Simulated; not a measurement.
1T (CdI2-type) SnS₂ was calculated with r²SCAN+rVV10 (PAW).

Settings: plane-wave cutoff 500 eV, 12×12×6 k mesh (along the axes of the cell as run), gaussian smearing 0.02 eV, scalar-relativistic PAW data made under PBE.

Cell (relaxed at this level):

```
CELL_PARAMETERS angstrom
      1.83040    -3.17034     0.00000
      1.83040     3.17034     0.00000
      0.00000     0.00000     5.96530
ATOMIC_POSITIONS crystal
  Sn 0.00000 0.00000 0.00000
  S  0.33333 0.66667 0.24552
  S  0.66667 0.33333 0.75448
```

Question: Give the computed band gap.

Answer: 
band gap: 1.76 eV (on the SCF k mesh)

Measured, for comparison: band gap 2.18 eV (temperature not stated, not corrected to a static lattice, indirect; as tabulated in Gonzalez and Oleynik (2016), arXiv:1609.04381).

Spin–orbit coupling is not included.

Static lattice: no zero-point or thermal effects.

The program is a first-principles code.
